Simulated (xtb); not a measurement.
xtb input (GFN2-xTB):

```bash
xtb mol.xyz --gfn 2 --sp --chrg 1 --uhf 0
```
mol.xyz:
```
1

Al     0.00000000     0.00000000     0.00000000
```

Output:

```
           -------------------------------------------------
          |                Calculation Setup                |
           -------------------------------------------------

           -------------------------------------------------
          |                 G F N 2 - x T B                 |
           -------------------------------------------------

        Reference                      10.1021/acs.jctc.8b01176
      * Hamiltonian:
        H0-scaling (s, p, d)           1.850000    2.230000    2.230000
        zeta-weighting                 0.500000
      * Dispersion:
        s8                             2.700000
        a1                             0.520000
        a2                             5.000000
        s9                             5.000000
      * Repulsion:
        kExp                           1.500000    1.000000
        rExp                           1.000000
      * Coulomb:
        alpha                          2.000000
        third order                    shell-resolved
        anisotropic                    true
        a3                             3.000000
        a5                             4.000000
        cn-shift                       1.200000
        cn-exp                         4.000000
        max-rad                        5.000000

          ...................................................
          :                      SETUP                      :
          :.................................................:
          :  # basis functions                  10          :
          :  # atomic orbitals                   9          :
          :  # shells                            3          :
          :  # electrons                         2          :
          :  max. iterations                   250          :
          :  Hamiltonian                  GFN2-xTB          :
          :  restarted?                      false          :
          :  GBSA solvation                  false          :
          :  PC potential                    false          :
          :  electronic temp.          300.0000000     K    :
          :  accuracy                    1.0000000          :
          :  -> integral cutoff          0.2500000E+02      :
          :  -> integral neglect         0.1000000E-07      :
          :  -> SCF convergence          0.1000000E-05 Eh   :
          :  -> wf. convergence          0.1000000E-03 e    :
          :  Broyden damping             0.4000000          :
          :  net charge                          1          :
          :  unpaired electrons                  0          :
          ...................................................

 iter      E             dE          RMSdq      gap      omega  full diag
   1     -0.4909478 -0.490948E+00  0.943E+00    5.18       5.2  T
   2     -0.4909478  0.000000E+00  0.754E+00    4.37       4.4  T
   3     -0.4909478  0.000000E+00  0.581E+00    3.68       3.7  T
   4     -0.4909478  0.000000E+00  0.465E+00    3.25       3.3  T
   5     -0.4909478  0.000000E+00  0.372E+00    2.93       2.9  T
   6     -0.4909478  0.000000E+00  0.297E+00    2.68       2.7  T
   7     -0.4909478  0.000000E+00  0.238E+00    2.49       2.5  T
   8     -0.4909478  0.000000E+00  0.190E+00    2.34       2.3  T
   9     -0.4909478  0.000000E+00  0.152E+00    2.23       2.2  T
  10     -0.4909478  0.000000E+00  0.122E+00    2.14       2.1  T
  11     -0.4909478  0.000000E+00  0.974E-01    2.07       2.1  T
  12     -0.4909478 -0.555112E-16  0.779E-01    2.01       2.0  T
  13     -0.4909478  0.000000E+00  0.624E-01    1.97       2.0  T
  14     -0.4909478 -0.111022E-15  0.480E-01    1.93       1.9  T
  15     -0.4909478 -0.111022E-15  0.384E-01    1.90       1.9  T
  16     -0.4909478 -0.222045E-15  0.296E-01    1.88       1.9  T
  17     -0.4909478 -0.222045E-15  0.218E-01    1.86       1.9  T
  18     -0.4909478  0.000000E+00  0.151E-01    1.84       1.8  T
  19     -0.4909478 -0.777156E-15  0.984E-02    1.82       1.8  T
  20     -0.4909478 -0.111022E-15  0.787E-02    1.82       1.8  T
  21     -0.4909478  0.166533E-15  0.606E-02    1.81       1.8  T
  22     -0.4909478 -0.166533E-15  0.446E-02    1.81       1.8  T
  23     -0.4909478 -0.111022E-15  0.357E-02    1.81       1.8  T
  24     -0.4909478  0.000000E+00  0.275E-02    1.80       1.8  T
  25     -0.4909478 -0.111022E-15  0.202E-02    1.80       1.8  T
  26     -0.4909478 -0.388578E-15  0.162E-02    1.80       1.8  T
  27     -0.4909478  0.000000E+00  0.124E-02    1.80       1.8  T
  28     -0.4909478  0.388578E-15  0.915E-03    1.80       1.8  T
  29     -0.4909478 -0.555112E-16  0.732E-03    1.80       1.8  T
  30     -0.4909478  0.000000E+00  0.586E-03    1.80       1.8  T
  31     -0.4909478  0.000000E+00  0.451E-03    1.80       1.8  T
  32     -0.4909478 -0.555112E-16  0.361E-03    1.80       1.8  T
  33     -0.4909478  0.000000E+00  0.289E-03    1.80       1.8  T
  34     -0.4909478  0.000000E+00  0.222E-03    1.80       1.8  T
  35     -0.4909478  0.000000E+00  0.178E-03    1.80       1.8  T
  36     -0.4909478  0.000000E+00  0.142E-03    1.80       1.8  T
  37     -0.4909478  0.000000E+00  0.114E-03    1.80       1.8  T
  38     -0.4909478  0.000000E+00  0.911E-04    1.80       1.8  T
  39     -0.4909478  0.000000E+00  0.728E-04    1.80       1.8  T

   *** convergence criteria satisfied after 39 iterations ***

         #    Occupation            Energy/Eh            Energy/eV
      -------------------------------------------------------------
         1        2.0000           -0.6966251             -18.9561 (HOMO)
         2                         -0.6306157             -17.1599 (LUMO)
         3                         -0.6306157             -17.1599
         4                         -0.6306157             -17.1599
         5                         -0.5020736             -13.6621
         6                         -0.5020736             -13.6621
       ...                                ...                  ...
         9                         -0.5020736             -13.6621
      -------------------------------------------------------------
                  HL-Gap            0.0660094 Eh            1.7962 eV
             Fermi-level           -0.6640720 Eh          -18.0703 eV

 SCC (total)                   0 d,  0 h,  0 min,  0.001 sec
 SCC setup                      ...        0 min,  0.000 sec (  5.139%)
 Dispersion                     ...        0 min,  0.000 sec (  1.015%)
 classical contributions        ...        0 min,  0.000 sec (  0.281%)
 integral evaluation            ...        0 min,  0.000 sec ( 11.640%)
 iterations                     ...        0 min,  0.001 sec ( 74.665%)
 molecular gradient             ...        0 min,  0.000 sec (  3.343%)
 printout                       ...        0 min,  0.000 sec (  3.437%)

         :::::::::::::::::::::::::::::::::::::::::::::::::::::
         ::                     SUMMARY                     ::
         :::::::::::::::::::::::::::::::::::::::::::::::::::::
         :: total energy              -0.490947799378 Eh    ::
         :: gradient norm              0.000000000000 Eh/a0 ::
         :: HOMO-LUMO gap              1.796208439474 eV    ::
         ::.................................................::
         :: SCC energy                -0.490947799378 Eh    ::
         :: -> isotropic ES            0.194722333388 Eh    ::
         :: -> anisotropic ES          0.000000000000 Eh    ::
         :: -> anisotropic XC          0.000000000000 Eh    ::
         :: -> dispersion              0.000000000000 Eh    ::
         :: repulsion energy           0.000000000000 Eh    ::
         :: add. restraining           0.000000000000 Eh    ::
         :: total charge               1.000000000000 e     ::
         :::::::::::::::::::::::::::::::::::::::::::::::::::::
Note: The following floating-point exceptions are signalling: IEEE_DENORMAL
normal termination of xtb

           -------------------------------------------------
          |                Property Printout                |
           -------------------------------------------------

    * Orbital Energies and Occupations

         #    Occupation            Energy/Eh            Energy/eV
      -------------------------------------------------------------
         1        2.0000           -0.6966251             -18.9561 (HOMO)
         2                         -0.6306157             -17.1599 (LUMO)
         3                         -0.6306157             -17.1599
         4                         -0.6306157             -17.1599
         5                         -0.5020736             -13.6621
         6                         -0.5020736             -13.6621
         7                         -0.5020736             -13.6621
         8                         -0.5020736             -13.6621
         9                         -0.5020736             -13.6621
      -------------------------------------------------------------
                  HL-Gap            0.0660094 Eh            1.7962 eV
             Fermi-level           -0.6640720 Eh          -18.0703 eV

     #   Z          covCN         q      C6AA      α(0)
     1  13 Al       0.000     1.000   438.444    54.243

 Mol. C6AA /au·bohr⁶  :        438.444260
 Mol. C8AA /au·bohr⁸  :      42020.919361
 Mol. α(0) /au        :         54.242858

Wiberg/Mayer (AO) data.
largest (>0.10) Wiberg bond orders for each atom

 ---------------------------------------------------------------------------
     #   Z sym  total        # sym  WBO       # sym  WBO       # sym  WBO
 ---------------------------------------------------------------------------
     1  13 Al   0.000
 ---------------------------------------------------------------------------

molecular dipole:
                 x           y           z       tot (Debye)
 q only:        0.000       0.000       0.000
   full:        0.000       0.000       0.000       0.000
molecular quadrupole (traceless):
                xx          xy          yy          xz          yz          zz
 q only:        0.000       0.000       0.000       0.000       0.000       0.000
  q+dip:        0.000       0.000       0.000       0.000       0.000       0.000
   full:        0.000       0.000       0.000       0.000       0.000       0.000

           -------------------------------------------------
          | TOTAL ENERGY               -0.490947799378 Eh   |
          | GRADIENT NORM               0.000000000000 Eh/α |
          | HOMO-LUMO GAP               1.796208439474 eV   |
           -------------------------------------------------

------------------------------------------------------------------------
------------------------------------------------------------------------
 total:
 SCF:
```
